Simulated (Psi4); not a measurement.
# C3H4 (cyclopropene) at BHLYP/aug-cc-pVDZ

What is the vertical ionisation energy of C3H4 (cyclopropene) at BHLYP/aug-cc-pVDZ? 

The calculation is run with Psi4 1.11.

**Measured values to compare with.**

NIST CCCBDB quotes, for the gas: dipole moment 0.45 D.

The runs below are set against these values where they give the same quantity.

### Step 1. The system as given

C3H4: 7 atoms, total charge 0, spin state singlet. As SMILES, `C1=CC1`. The coordinates come from a PBE0-D4/def2-TZVP relaxation.

Bond lengths: C1–C2 1.287 Å, C1–C3 1.498 Å, C2–C3 1.498 Å, C1–H4 1.076 Å, C2–H5 1.076 Å, C3–H6 1.091 Å, C3–H7 1.091 Å. Some angles: C1–C2–C3 64.6°, C2–C1–C3 64.6°, C1–C3–C2 50.9°, C1–C2–H5 149.8°, C3–C2–H5 145.6°, C2–C1–H4 149.8°, C3–C1–H4 145.6°, C1–C3–H6 119.6°, C1–C3–H7 119.6°, C2–C3–H6 119.6°.

### Step 2. Energy and forces at BHLYP/aug-cc-pVDZ

Contents of input.inp:

```
memory 1600 mb

molecule {
  C     -0.752090    -0.248530    -0.376670
  C      0.214970     0.558440    -0.641260
  C      0.341100    -0.196810     0.646440
  H     -1.695090    -0.691520    -0.647080
  H      0.670660     1.282600    -1.294370
  H      0.170440     0.318020     1.592540
  H      1.050010    -1.022200     0.720390
  symmetry c1
  no_reorient
  no_com
}

set basis aug-cc-pVDZ
set puream true
set e_convergence 1e-09
set d_convergence 1e-08
set scf_type pk
set dft_radial_points 99
set dft_spherical_points 590

E, wfn = gradient("bhhlyp", return_wfn=True)
oeprop(wfn, "QUADRUPOLE", "LOWDIN_CHARGES", "DIPOLE", title="BHHLYP")
print_variables()
```

The run is started by

```console
psi4 -i input.inp -o input.out -n 1
```

input.out:

```text
[...]
  Running in c1 symmetry.
[...]
  Nuclear repulsion =   64.112493711741237
[...]
  Multiplicity = 1
[...]
  Nalpha       = 11
  Nbeta        = 11
[...]
    Number of basis functions: 105
[...]
   @RKS iter   1:  -116.33829602327928   -3.05114e-01   5.83290e-03 DIIS/ADIIS
[...]
   @RKS iter   9:  -116.55091203236691   -1.32729e-11   7.23180e-09 DIIS
[...]
    Orbital Energies [Eh]
    ---------------------
    Doubly Occupied:
       1A    -10.611248     2A    -10.609622     3A    -10.604472
       4A     -0.995579     5A     -0.694016     6A     -0.650747
       7A     -0.581552     8A     -0.506018     9A     -0.413834
      10A     -0.353952    11A     -0.302521
[...]
  @RKS Final Energy:  -116.55091203236691
   => Energetics <=
    Nuclear Repulsion Energy =             64.1124937117412372
    One-Electron Energy =                -282.0694173059977743
    Two-Electron Energy =                 110.5921627882614757
    DFT Exchange-Correlation Energy =      -9.1861512263718552
    Empirical Dispersion Energy =           0.0000000000000000
    VV10 Nonlocal Energy =                  0.0000000000000000
    Total Energy =                       -116.5509120323669094
[...]
  -Total Gradient:
     Atom            X                  Y                   Z
    ------   -----------------  -----------------  -----------------
       1        0.003154852866     0.001075088946     0.001520070362
       2       -0.000954439916    -0.002346059607     0.002650915080
       3       -0.002103865613     0.001215390325    -0.003982395385
       4       -0.000602627095    -0.000341475783    -0.000084358704
       5        0.000372843907     0.000474730924    -0.000351869398
       6       -0.000356758268     0.000613695971     0.000545390455
       7        0.000490198574    -0.000691488833    -0.000297364768
[...]
 Multipole Moments:
 ------------------------------------------------------------------------------------
     Multipole            Electronic (a.u.)      Nuclear  (a.u.)        Total (a.u.)
 ------------------------------------------------------------------------------------
 L = 1.  Multiply by 2.5417464519 to convert [e a0] to [Debye]
 Dipole X            :          1.7660875           -1.8521206           -0.0860330
 Dipole Y            :         -1.0189969            1.0686401            0.0496432
 Dipole Z            :          3.3470456           -3.5100907           -0.1630451
 Magnitude           :                                                    0.1909184
 L = 2.  Multiply by 1.3450342976 to convert [e a0^2] to [Debye ang]
 Quadrupole XX       :        -44.7959276           31.5106826          -13.2852451
 Quadrupole XY       :         -7.8646860            8.7571707            0.8924847
[...]
```

It took 18 s on 1 thread of Intel Xeon 6975P-C (Granite Rapids), shared host; peak memory 0.68 GiB.

### Step 3. The doublet cation

Contents of c3h4.json:

```json
{
  "schema_name": "qcschema_input",
  "schema_version": 1,
  "molecule": {
    "schema_name": "qcschema_molecule",
    "schema_version": 2,
    "symbols": ["C", "C", "C", "H", "H", "H", "H"],
    "geometry": [-1.42124412, -0.46965363, -0.71180314, 0.40623443, 1.05529866, -1.21180577, 0.64458558, -0.371917, 1.22159456, -3.20325586, -1.30678341, -1.22280398, 1.26736372, 2.42376273, -2.4460048, 0.32208492, 0.6009707, 3.00946444, 1.98423133, -1.93167804, 1.3613398],
    "molecular_charge": 1,
    "molecular_multiplicity": 2,
    "fix_symmetry": "c1"
  },
  "driver": "gradient",
  "model": {
    "method": "bhhlyp",
    "basis": "aug-cc-pVDZ"
  },
  "keywords": {
    "reference": "uks",
    "puream": true,
    "e_convergence": 1e-09,
    "d_convergence": 1e-08,
    "scf_type": "pk",
    "dft_radial_points": 99,
    "dft_spherical_points": 590,
    "maxiter": 100
  }
}
```

The run is started by

```console
psi4 --qcschema c3h4.json -n 1 --memory 1600MB
```

stdout, shortened:

```text
[...]
  Running in c1 symmetry.
[...]
  Nuclear repulsion =   64.112493733963035
[...]
  Multiplicity = 2
[...]
  Nalpha       = 11
  Nbeta        = 10
[...]
    Number of basis functions: 105
[...]
   @UKS iter   1:  -116.11136322848917   -7.81816e-02   3.73110e-03 DIIS/ADIIS
[...]
   @UKS iter  12:  -116.19957239484481   -1.51914e-11   4.07307e-09 DIIS
[...]
   @S^2 Observed:                7.545657962E-01
[...]
  @UKS Final Energy:  -116.19957239484481
   => Energetics <=
    Nuclear Repulsion Energy =             64.1124937339630350
    One-Electron Energy =                -275.6024466853508557
    Two-Electron Energy =                 104.3101501356370449
    DFT Exchange-Correlation Energy =      -9.0197695790940493
    Empirical Dispersion Energy =           0.0000000000000000
    VV10 Nonlocal Energy =                  0.0000000000000000
    Total Energy =                       -116.1995723948448074
[...]
 Multipole Moments:
 ------------------------------------------------------------------------------------
     Multipole            Electronic (a.u.)      Nuclear  (a.u.)        Total (a.u.)
 ------------------------------------------------------------------------------------
 L = 1.  Multiply by 2.5417464519 to convert [e a0] to [Debye]
 Dipole X            :         -0.4754407            0.3856001           -0.0898407
 Dipole Y            :          0.2743213           -0.2224843            0.0518371
 Dipole Z            :         -0.9010335            0.7307669           -0.1702666
 Magnitude           :                                                    0.1993719
[...]
  -Total Gradient:
     Atom            X                  Y                   Z
    ------   -----------------  -----------------  -----------------
       1        0.051930506486     0.062486431719    -0.043649294840
       2       -0.079077822553    -0.046823942548    -0.007797847162
       3        0.027088687487    -0.015628597317     0.051340935907
       4        0.004194783359     0.000908427064     0.002842206096
       5       -0.000516544377    -0.003030065664     0.004127793795
       6        0.000946547508    -0.003159824079    -0.006166831696
       7       -0.004565957562     0.005247455141    -0.000696582240
[...]
```

The result, in JSON:

```text
{
 "driver": "gradient",
 "model": {
  "method": "bhhlyp",
  "basis": "aug-cc-pVDZ"
 },
 "success": true,
 "return_result": [0.05193050648600301, 0.06248643171929679, -0.04364929483955142, -0.07907782255334679, -0.04682394254820371, -0.007797847162330925, 0.027088687487162984, -0.015628597317026885, 0.05134093590674367, 0.004194783358855675, 0.0009084270640482284, 0.002842206095884925, -0.0005165443773263653, -0.0030300656638632684, 0.004127793795390564, 0.0009465475082665875, -0.0031598240786169934, -0.00616683169585272, -0.004565957562330442, 0.005247455141185811, -0.0006965822399035235],
 "properties": {
  "calcinfo_nbasis": 105,
  "calcinfo_nmo": 105,
  "calcinfo_nalpha": 11,
  "calcinfo_nbeta": 10,
  "calcinfo_natom": 7,
  "nuclear_repulsion_energy": 64.11249373396303,
  "return_energy": -116.19957239484481,
  "return_gradient": [0.05193050648600301, 0.06248643171929679, -0.04364929483955142, -0.07907782255334679, -0.04682394254820371, -0.007797847162330925, 0.027088687487162984, -0.015628597317026885, 0.05134093590674367, 0.004194783358855675, 0.0009084270640482284, 0.002842206095884925, -0.0005165443773263653, -0.0030300656638632684, 0.004127793795390564, 0.0009465475082665875, -0.0031598240786169934, -0.00616683169585272, -0.004565957562330442, 0.005247455141185811, -0.0006965822399035235],
  "scf_one_electron_energy": -275.60244668535086,
  "scf_two_electron_energy": 104.31015013563704,
  "scf_xc_energy": -9.01976957909405,
  "scf_dipole_moment": [-0.08984066776125088, 0.05183706426138335, -0.17026661956672695],
  "scf_total_energy": -116.19957239484481,
  "scf_total_gradient": [0.05193050648600301, 0.06248643171929679, -0.04364929483955142, -0.07907782255334679, -0.04682394254820371, -0.007797847162330925, 0.027088687487162984, -0.015628597317026885, 0.05134093590674367, 0.004194783358855675, 0.0009084270640482284, 0.002842206095884925, -0.0005165443773263653, -0.0030300656638632684, 0.004127793795390564, 0.0009465475082665875, -0.0031598240786169934, -0.00616683169585272, -0.004565957562330442, 0.005247455141185811, -0.0006965822399035235],
  "scf_iterations": 12
 }
}
```

Run time: 31 s. Hardware: 1 thread of Intel Xeon 6975P-C (Granite Rapids), shared host; peak memory 0.68 GiB.

### Step 4. Summary of results

At BHLYP/aug-cc-pVDZ:

```
                                          quantity          value
                        singlet C3H4: total energy  -116.55091 Eh
                       singlet C3H4: dipole moment         0.49 D
                         singlet C3H4: HOMO energy       -8.23 eV
                         singlet C3H4: LUMO energy        0.42 eV
                       singlet C3H4: HOMO–LUMO gap        8.65 eV
            singlet C3H4: largest force on an atom     0.240 eV/Å
                      doublet cation: total energy  -116.19957 Eh
doublet cation: HOMO energy (highest over α and β)      -16.98 eV
 doublet cation: LUMO energy (lowest over α and β)      -10.93 eV
                              doublet cation: ⟨S²⟩          0.755
          doublet cation: largest force on an atom     4.743 eV/Å
vertical ionisation energy (to the doublet cation)       9.560 eV
```

**Reading.** The vertical ionisation energy comes to 9.56 eV (922 kJ/mol). The negative HOMO energy of the first species, 8.23 eV, lies 1.33 eV below that difference. At BHLYP/aug-cc-pVDZ: Experiment gives 0.45 D for the dipole moment (NIST CCCBDB), so the computed value is 0.04 D (8 %) too high.
